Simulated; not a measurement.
# YBr3: one molecule under many settings

Aim: run YBr3 under a spread of inputs, and see what each costs and gives.

The runs use an electronic-structure code, Gaussian basis; the settings change from run to run.

2 further runs of the same task are left out: 1 that didn't finish, 1 set aside as unsound or not needed. Runs told in other sessions of the task aren't counted.

### 1 The relaxed structure

An earlier r2SCAN-D4/def2-SVP relaxation fixed the geometry. Y takes a core potential in def2 sets; no spin-orbit term is included.

4 atoms, charge 0, spin multiplicity 1.

Atoms are counted from 1 here; the program's logs count them from 0.

Bond lengths: Y1–Br2 2.592 Å, Y1–Br3 2.592 Å, Y1–Br4 2.592 Å. Angles: Br2–Y1–Br3 120.0°, Br2–Y1–Br4 120.0°, Br3–Y1–Br4 120.0°.

### 2 LC-wPBE/def2-mTZVPP

Set apart from the defaults: charge -1, multiplicity 2.

Contents of in.yaml:

```yaml
crystal:
  periodic: [false, false, false]
  atoms:
    - {symbol: Y, position_ang: [-0.000093, 0.000002, 0.000669]}
    - {symbol: Br, position_ang: [2.592095, -0.025890, 0.011784]}
    - {symbol: Br, position_ang: [-1.273522, 2.257923, -0.017191]}
    - {symbol: Br, position_ang: [-1.318480, -2.232035, 0.004737]}
basis:
  gaussian: {orbitals: def2-mTZVPP}
total_charge: -1
magnetization: {spin_polarized: true, initial_magnetization: 1}
hamiltonian: {xc: {name: LC-wPBE}}
```

On the command line:

```
$ dft run in.yaml --threads 4 --pin off --events-out ev --progress --plain --max-ram 3916MiB
```

Output:

```text
Functional definition: LC-wPBE
  name "LC-wPBE"
  cite "Vydrov & Scuseria, J. Chem. Phys. 125, 234109 (2006) doi:10.1063/1.2409292"
  cite "Heyd & Scuseria, J. Chem. Phys. 120, 7274 (2004) doi:10.1063/1.1668634"
  cite "Ernzerhof & Perdew, J. Chem. Phys. 109, 3313 (1998) doi:10.1063/1.476928"
  cite "Perdew, Burke & Ernzerhof, Phys. Rev. Lett. 77, 3865 (1996) doi:10.1103/PhysRevLett.77.3865"
  parent pbe
  parameter omega = 0.4/bohr
  exchange = pbe_x_sr(omega) + exact_x_lr(omega)
  correlation = pbe_c
1434 factors; their error is unknown
448 factors; integrals over basis functions are off by at most 5.2e-5 eV
mean field evaluation 1: about -211160.3246 eV, gradient 1.6e1 eV
mean field evaluation 2: about -211161.3625 eV, gradient 9.7e0 eV
mean field evaluation 4: about -211161.8573 eV, gradient 1.2e0 eV
mean field evaluation 8: about -211161.9102 eV, gradient 5.0e-2 eV
mean field evaluation 16: about -211161.8449 eV, gradient 5.8e-5 eV
mean field -211161.84485670 eV, -7760.0546678446 hartree, gradient 5.9e-5 eV, S^2 0.752862; 4 other end points of the search recorded, 0 dependent functions left out
reference -211161.84485671 eV, -7760.0546678449 hartree; 59, 58 occupied and 82, 83 virtual orbitals, 1434 factors
Total energy: -211161.84485671 eV, -7760.0546678449 hartree
```

Wall time 7.5 s (4 threads of Arm Neoverse V2, shared host).

⟨S²⟩ 0.753.

### 3 RPBE/def2-TZVP

This run has the search for lower states set to off.

in.yaml: that of step 2 with these lines changed.

```diff
@@ -8,5 +8,5 @@
 basis:
-  gaussian: {orbitals: def2-mTZVPP}
-total_charge: -1
-magnetization: {spin_polarized: true, initial_magnetization: 1}
-hamiltonian: {xc: {name: LC-wPBE}}
+  gaussian: {orbitals: def2-TZVP}
+hamiltonian: {xc: {name: RPBE}}
+scf: {lower_state_search: off}
+output: {forces: true}
```

Launched as before.

Output (excerpt; [...] marks lines left out):

```text
Functional definition: RPBE
  name "RPBE"
  cite "Hammer, Hansen & Nørskov, Phys. Rev. B 59, 7413 (1999) doi:10.1103/PhysRevB.59.7413"
  cite "Perdew, Burke & Ernzerhof, Phys. Rev. Lett. 77, 3865 (1996) doi:10.1103/PhysRevLett.77.3865"
[...]
1464 factors; their error is unknown
[...]
mean field -211177.16235195 eV, -7760.6175754125 hartree, gradient 4.1e-6 eV, S^2 0.000000; 0 other end points of the search recorded, 0 dependent functions left out
[...]
reference -211177.16240412 eV, -7760.6175773297 hartree; 58, 58 occupied and 126, 126 virtual orbitals, 1464 factors
Total energy: -211177.16240412 eV, -7760.6175773297 hartree
Atom 0 at    -0.000093     0.000002     0.000669 Å, force     0.000422    -0.000001     0.000050 eV/Å
Atom 1 at     2.592095    -0.025890     0.011784 Å, force     0.231283    -0.002313     0.001055 eV/Å
Atom 2 at    -1.273522     2.257923    -0.017191 Å, force    -0.113847     0.201603    -0.001532 eV/Å
Atom 3 at    -1.318480    -2.232035     0.004737 Å, force    -0.117858    -0.199289     0.000426 eV/Å
Dipole moment:    -0.000116     0.000005     0.001095 e Å
Checks for a lower state left out: stability, starts, cluster_reference, orbital_swaps, neighbouring_geometries, increment
```

Run time: 1.4 s. Hardware: 4 threads of Arm Neoverse V2, shared host.

Largest force 0.232 eV/Å, dipole 0.01 D.

### 4 BLYP/def2-mTZVP

This run has charge +1, multiplicity 2, D4 dispersion.

in.yaml: that of step 3 with these lines changed.

```diff
@@ -8,5 +8,6 @@
 basis:
-  gaussian: {orbitals: def2-TZVP}
-hamiltonian: {xc: {name: RPBE}}
-scf: {lower_state_search: off}
-output: {forces: true}
+  gaussian: {orbitals: def2-mTZVP}
+total_charge: 1
+magnetization: {spin_polarized: true, initial_magnetization: 1}
+hamiltonian: {xc: {name: BLYP}, dispersion: d4}
+scf: {omitted_lower_state_checks: [starts]}
```

Same command.

Output (excerpt; [...] marks lines left out):

```text
Functional definition: BLYP
  name "BLYP"
  cite "Becke, Phys. Rev. A 38, 3098 (1988) doi:10.1103/PhysRevA.38.3098"
  cite "Lee, Yang & Parr, Phys. Rev. B 37, 785 (1988) doi:10.1103/PhysRevB.37.785"
[...]
1434 factors; their error is unknown
[...]
mean field -211180.43390838 eV, -7760.7378028936 hartree, gradient 6.3e-6 eV, S^2 0.752181; 0 other end points of the search recorded, 0 dependent functions left out
reference -211180.43428278 eV, -7760.7378166528 hartree; 58, 57 occupied and 83, 84 virtual orbitals, 1434 factors
Total energy: -211180.67586406 eV, -7760.7466946009 hartree
Checks for a lower state left out: starts
```

Run time: 3.5 s. Hardware: 4 threads of Arm Neoverse V2, shared host.

⟨S²⟩ 0.752.

### 5 The runs in one table

| level | charge | multiplicity | geometry | functions | energy (eV) | time |
| --- | --- | --- | --- | --- | --- | --- |
| LC-wPBE/def2-mTZVPP | -1 | 2 | relaxed | 141 | -211161.845 | 7.5 s |
| RPBE/def2-TZVP | 0 | 1 | relaxed | 184 | -211177.162 | 1.4 s |
| BLYP/def2-mTZVP | 1 | 2 | relaxed | 141 | -211180.676 | 3.5 s |

### 6 Results

| quantity | value |
| --- | --- |
| runs | 3 |
| quickest | RPBE/def2-TZVP, 1.4 s |
| slowest | LC-wPBE/def2-mTZVPP, 7.5 s |

The runs differ in state or geometry as well as level, so their energies can't be set against each other. Run time spans a factor of 5, from RPBE/def2-TZVP to LC-wPBE/def2-mTZVPP. The jobs differ in tasks and options as well as level. At the r2SCAN-D4/def2-SVP geometry and in the same state, the sound runs without point charges leave forces up to 0.23 eV/Å (RPBE/def2-TZVP).
